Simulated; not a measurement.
# Computed properties of KNbO3

KNbO$_{3}$:
```yaml
crystal:
  lattice:
    - [3.99622, 0.00000, 0.00000]
    - [0.00000, 3.99622, 0.00000]
    - [0.00000, 0.00000, 3.99622]
  atoms:
    - { symbol: K, position: [0.00000, 0.00000, 0.00000] }
    - { symbol: Nb, position: [0.50000, 0.50000, 0.50000] }
    - { symbol: O, position: [0.00000, 0.50000, 0.50000] }
    - { symbol: O, position: [0.50000, 0.50000, 0.00000] }
    - { symbol: O, position: [0.50000, 0.00000, 0.50000] }
```

Space group Pm-3m (No. 221), cubic perovskite; conventional cell a = 3.9962 Å, b = 3.9962 Å, c = 3.9962 Å, α = 90.00°, β = 90.00°, γ = 90.00°.

Method: plane-wave PAW r²SCAN. Geometry: relaxed at this level of theory. Other levels are named where they apply.

### Cell and energy

- Volume per atom = 12.76 Å³
- Density = 4.68 g/cm³
- Formation energy from the elements (no fitted shifts) = -265 kJ/mol of atoms

### Electronic structure

* **Band gap**: 1.95 eV (indirect)
* **Valence-band maximum**: at R
* **Conduction-band minimum**: at Γ
* **Smallest direct gap on the standard path**: 2.63 eV
* **Electron effective mass, band 1 of 3 at the edge**: 8.7 along [100], 0.62 along [110], 0.47 along [111] (mₑ)
* **Electron effective mass, band 2 of 3 at the edge**: 0.28 along [100], 0.48 along [110], 0.39 along [111] (mₑ)
* **Electron effective mass, band 3 of 3 at the edge**: 0.28 along [100], 0.28 along [110], 0.39 along [111] (mₑ)
* **Electron effective mass with spin–orbit coupling, band 1 of 2 at the edge**: 0.79 along [100], 0.55 along [110], 0.44 along [111] (mₑ)
* **Electron effective mass with spin–orbit coupling, band 2 of 2 at the edge**: 0.28 along [100], 0.33 along [110], 0.38 along [111] (mₑ)
* **HSE06 gap on the r²SCAN cell**: 2.81 eV
* **Gap with spin–orbit coupling**: 1.90 eV

### Mechanics

Bulk modulus (Birch–Murnaghan fit): 195 GPa
Pressure derivative B′: 4.4
Elastic constants (relaxed ions, GPa): C11 = 424, C12 = 80.9, C44 = 101
Mechanical stability: stable (all eigenvalues of C positive)
Hill bulk and shear moduli: 195 and 125 GPa
Young's modulus: 309 GPa
Poisson's ratio: 0.24
Debye temperature from the elastic constants: 730 K

### Dielectric response

* **Electronic dielectric constant ε∞ (DFPT)**: 5.74
* **Born charges (a third of the trace)**: K +1.12, Nb +9.39, O -3.51 e

### Phonons

* **Highest zone-centre frequency (without LO–TO term)**: 489 cm⁻¹
* **Zone-centre stability**: unstable, softest mode 218i cm⁻¹
* **Dynamical stability on the path**: unstable, down to 221i cm⁻¹

### Charges

- Bader charges: K +0.84, Nb +2.89, O -1.24 e

Measured values beside these (the calculation is for a static lattice, so differences also hold thermal and zero-point effects unless the basis says static lattice):

```tsv
quantity	measured	r²SCAN	basis and source
a (Å)	4.020	3.996	high temperature; as given in Yubo Zhang, Jianwei Sun, John P. Perdew et al., Physical review. B. (2017), arXiv:1702.04817
```

This is a known high-temperature phase of the composition, computed here at zero pressure and temperature. Symmetry was held in the r²SCAN relaxation. The run is not spin-polarised. The references are the lowest solids computed at this level, not always the standard phases (solids in place of the gases). Spin–orbit coupling is left out wherever it is not named.

Potentials: the later of the program's two PAW sets.
